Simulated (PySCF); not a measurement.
# CF2 (SMILES F[C]F): PBE0/def2-TZVPP

What is the energy change on altering one bond length of CF2 at PBE0/def2-TZVPP? The job is set up through a Python script.

The calculation is run with PySCF 2.14.0.

2 further runs of the same task are left out: 2 set aside as unsound or not needed.

## Step 1: The molecule

CF2: 3 atoms, total charge 0, spin state singlet. As SMILES, `F[C]F`. The coordinates come from a PBE0-D4/def2-TZVP relaxation.

Bond lengths: F1–C2 1.296 Å, C2–F3 1.296 Å. Angles: F1–C2–F3 104.7°.

## Step 2: A single-point energy at PBE0/def2-TZVPP

The input, input.py:

```python
# F[C]F
from pyscf import gto, dft

mol = gto.M(
    atom='F 0.316310 0.971410 0.281600; C 0.382340 -0.318520 0.175150; F -0.698640 -0.652890 -0.456750',
    verbose=4,
    charge=0,
    basis='def2-tzvpp',
    max_memory=1860,
)

calc0 = dft.RKS(mol)
calc0.xc = 'pbe0'
calc0.grids.level = 5
calc0.conv_tol = 1e-10
calc0.kernel()
if not calc0.converged:
    calc0 = calc0.newton().run(calc0.mo_coeff, calc0.mo_occ)

etot = calc0.e_tot
print('E = %.10f Eh' % etot)
```

On the command line:

```bash
$ OMP_NUM_THREADS=1 python input.py
```

What it wrote:

```text
PySCF version 2.14.0

[INPUT] num. atoms = 3
[INPUT] num. electrons = 24
[INPUT] charge = 0
[INPUT] spin (= nelec alpha-beta = 2S) = 0
[INPUT] symmetry False subgroup None
[INPUT] Mole.unit = angstrom
[INPUT] Symbol           X                Y                Z      unit          X                Y                Z       unit  Magmom
[INPUT]  1 F      0.316310000000   0.971410000000   0.281600000000 AA    0.597739270461   1.835698854664   0.532146876678 Bohr   0.0
[INPUT]  2 C      0.382340000000  -0.318520000000   0.175150000000 AA    0.722517886466  -0.601915565196   0.330985530718 Bohr   0.0
[INPUT]  3 F     -0.698640000000  -0.652890000000  -0.456750000000 AA   -1.320238259666  -1.233783289467  -0.863132407395 Bohr   0.0

nuclear repulsion = 64.9794249520572
number of shells = 33
number of NR pGTOs = 138
number of NR cGTOs = 93
basis = def2-tzvpp
ecp = {}

******** <class 'pyscf.dft.rks.RKS'> ********
method = RKS
initial guess = minao
damping factor = 0
level_shift factor = 0
DIIS = <class 'pyscf.scf.diis.CDIIS'>
diis_start_cycle = 1
diis_space = 8
diis_damp = 0
SCF conv_tol = 1e-10
SCF conv_tol_grad = None
SCF max_cycles = 50
direct_scf = True
direct_scf_tol = 1e-13
XC library pyscf.dft.libxc version 7.0.0
    S. Lehtola, C. Steigemann, M. J.T. Oliveira, and M. A.L. Marques.,  SoftwareX 7, 1–5 (2018)
XC functionals = pbe0
radial grids:
    Treutler-Ahlrichs [JCP 102, 346 (1995); DOI:10.1063/1.469408] (M4) radial grids

becke partition: Becke, JCP 88, 2547 (1988); DOI:10.1063/1.454033
pruning grids: <function nwchem_prune>
grids dens level: 5
symmetrized grids: False
atomic radii adjust function: <function treutler_atomic_radii_adjust>
small_rho_cutoff = 0
Set gradient conv threshold to 1e-05
Initial guess from minao.
tot grids = 130736
init E= -237.911535884118
  HOMO = -0.277809213967451  LUMO = -0.0771669732300992  gap/eV = 5.45975
cycle= 1 E= -237.508015756586  delta_E= 0.404  |g|= 0.611  |ddm|= 1.51
  HOMO = -0.354024055828667  LUMO = -0.128861081687525  gap/eV = 6.12700
cycle= 2 E= -237.415887805352  delta_E= 0.0921  |g|= 0.999  |ddm|= 0.675
  HOMO = -0.324191478731102  LUMO = -0.0894902955349757  gap/eV = 6.38654
cycle= 3 E= -237.568791445743  delta_E= -0.153  |g|= 0.0539  |ddm|= 0.411
  HOMO = -0.320235343529117  LUMO = -0.0806667353914214  gap/eV = 6.51899
cycle= 4 E= -237.569211500029  delta_E= -0.00042  |g|= 0.011  |ddm|= 0.0341
  HOMO = -0.323047138153964  LUMO = -0.0829551401491884  gap/eV = 6.53324
cycle= 5 E= -237.569229964059  delta_E= -1.85e-05  |g|= 0.00206  |ddm|= 0.0107
  HOMO = -0.322402837400226  LUMO = -0.0824016656518474  gap/eV = 6.53076
cycle= 6 E= -237.569230995266  delta_E= -1.03e-06  |g|= 0.000252  |ddm|= 0.0023
  HOMO = -0.322450229081927  LUMO = -0.0824606043453926  gap/eV = 6.53045
cycle= 7 E= -237.569231009879  delta_E= -1.46e-08  |g|= 5.47e-05  |ddm|= 0.000265
  HOMO = -0.322454559801884  LUMO = -0.0824660746495489  gap/eV = 6.53042
cycle= 8 E= -237.569231010401  delta_E= -5.22e-10  |g|= 9.52e-06  |ddm|= 4.49e-05
  HOMO = -0.322454422925084  LUMO = -0.0824659472451081  gap/eV = 6.53042
cycle= 9 E= -237.569231010406  delta_E= -5.12e-12  |g|= 7.87e-06  |ddm|= 6.88e-06
  HOMO = -0.322454400374507  LUMO = -0.0824659681637385  gap/eV = 6.53042
Extra cycle  E= -237.569231010386  delta_E= 2e-11  |g|= 1.4e-05  |ddm|= 8.6e-06
converged SCF energy = -237.569231010386
E = -237.5692310104 Eh
```

Wall time 25 s (1 thread of Intel Xeon at 2.50GHz (Skylake/Cascade Lake), shared host); peak memory 0.44 GiB.

## Step 3: The distorted shape

The input, mol.xyz:

```xyz
3

F      0.856799     1.138595     0.597549
C      0.922829    -0.151335     0.491099
F     -0.698640    -0.652890    -0.456750
```

The input, run.py:

```python
from pyscf import gto, dft

molecule = gto.M(
    atom='mol.xyz',
    verbose=3,
    max_memory=1860,
    basis='def2-tzvpp',
    spin=0,
    charge=0,
)

mf = dft.RKS(molecule)
mf.xc = 'pbe0'
mf.conv_tol = 1e-10
mf.grids.level = 5
mf.kernel()
if not mf.converged:
    mf = mf.newton().run(mf.mo_coeff, mf.mo_occ)

etot = mf.e_tot
print('E = %.10f Eh' % etot)
```

On the command line:

```bash
$ OMP_NUM_THREADS=1 python run.py
```

What it wrote:

```text
converged SCF energy = -237.472846050663
E = -237.4728460507 Eh
```

Wall time 29 s (1 thread of Intel Xeon at 2.50GHz (Skylake/Cascade Lake), shared host); peak memory 0.45 GiB.

## Step 4: Results

At PBE0/def2-TZVPP:

| quantity | value |
| --- | --- |
| first shape: total energy | -237.56923 Eh |
| first shape: dipole moment | 0.69 D |
| first shape: HOMO energy | -8.77 eV |
| first shape: LUMO energy | -2.24 eV |
| first shape: HOMO–LUMO gap | 6.53 eV |
| distorted shape: total energy | -237.47285 Eh |
| distorted shape: dipole moment | 3.56 D |
| distorted shape: HOMO energy | -9.75 eV |
| distorted shape: LUMO energy | -4.51 eV |
| distorted shape: HOMO–LUMO gap | 5.24 eV |
| energy change with the C2–F3 bond stretched from 1.296 to 1.944 Å | 2.623 eV |

**Reading.** With the C2–F3 bond stretched from 1.296 to 1.944 Å the energy rises by 2.62 eV (253 kJ/mol). Mulliken charges (first shape) run from -0.06 on F1 to +0.13 on C2.
